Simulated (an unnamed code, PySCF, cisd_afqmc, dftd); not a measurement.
System: SiF₄, charge 0, singlet. SiF4 (tetrafluorosilane, SMILES F[Si](F)(F)F).
B3LYP-D3(BJ)/def2-TZVP minimum from the unnamed code:
```xyz
5

Si     0.0000     0.0000     0.0000
F      0.9027     0.9354     0.8757
F     -0.8806    -0.8997     0.9336
F     -0.9289     0.8739    -0.9111
F      0.9068    -0.9096    -0.8983
```
Charge 0, spin multiplicity 1.

Wanted: enthalpy of formation at 298 K (by atomisation, with ideal-gas terms from PySCF's Hessian at B3LYP-D3(BJ)/def2-TZVP and the atoms' measured values of the G2/97 table; no spin-orbit terms), in kJ/mol. UHF or UKS for unpaired electrons; spin-orbit terms are left out. Correlated methods leave the cores frozen. Rows without X2C or -DK are non-relativistic. AFQMC is phaseless with a CISD trial state; ± is one standard error, without the phaseless bias. Outlying blocks are dropped, and bars are widened where a walk drifts. Over all cases where full CI ran beside it in this data, AFQMC minus full CI had a median of +0.1 mEh and passed +0.4 mEh in a tenth of the cases. CBS(X,Y): correlation extrapolated as X^-3, Hartree-Fock from the larger set (Q,5: extrapolated as (X+1)exp(-9√X)). A bracket is a step between two methods taken in the basis named. Functionals run without relativity, which enters their misses. Double hybrids freeze cores in their MP2 part. 'core' is core correlation in cc-pwCVTZ (1s frozen past Ne), 'X2C' scalar relativity in cc-pVTZ-DK, both at CCSD(T).

Measured: -386.0 kcal/mol, -1615.0 kJ/mol (G2/97 table in ASE (Curtiss et al.)); atomic spin-orbit terms, which the calculations lack, would raise the computed values.

```
level                                                                                               program  enthalpy of formation at 298 K (kJ/mol)  error against that value
--------------------------------------------------------------------------------------  -------------------  ---------------------------------------  ------------------------
PBE/def2-TZVPD                                                                                      unnamed                                  -1598.3                      16.7
r2SCANh-D4/def2-TZVPD                                                                       unnamed + dftd4                                  -1564.3                      50.7
CAM-B3LYP-D4/def2-TZVPD                                                                     unnamed + dftd4                                  -1593.4                      21.6
B2GP-PLYP-D4/def2-TZVPD                                                                     unnamed + dftd4                                  -1577.7                      37.3
MP2/cc-pV(D+d)Z                                                                                     unnamed                                  -1421.5                     193.5
MP2/cc-pV(Q+d)Z                                                                                     unnamed                                  -1732.2                    -117.2
MP2/cc-pV(5+d)Z                                                                                     unnamed                                  -1749.1                    -134.1
CCSD/cc-pV(T+d)Z                                                                                    unnamed                                  -1497.6                     117.4
CCSD(T)/cc-pV(5+d)Z                                                                                 unnamed                                  -1616.8                      -1.8
CCSD(T)/CBS(cc-pV(T+d)Z,cc-pV(Q+d)Z)                                                                unnamed                                  -1629.0                     -14.0
CCSD(T)/CBS(cc-pV(Q+d)Z,cc-pV(5+d)Z)                                                                unnamed                                  -1633.3                     -18.3
CCSDT(Q)/cc-pV(D+d)Z                                                                                unnamed                                  -1293.2                     321.8
CCSD(T)/CBS(cc-pV(Q+d)Z,cc-pV(5+d)Z) + [AFQMC/CISD - CCSD(T)]/cc-pV(T+d)Z + core + X2C  unnamed + cisd_afqmc                            -1627.9 ± 1.2                     -12.9
CCSD(T)/CBS(cc-pV(Q+d)Z,cc-pV(5+d)Z) + [CCSDT(Q) - CCSD(T)]/cc-pV(D+d)Z + core + X2C                unnamed                                  -1629.3                     -14.3
```

The two composite levels lie below the tabulated value. Part of this comes from the atomic spin-orbit terms left out here, and the measured enthalpy of formation of the silicon atom, which enters every row, is itself uncertain. SiF₄ is a closed-shell tetrahedral molecule without other conformers.
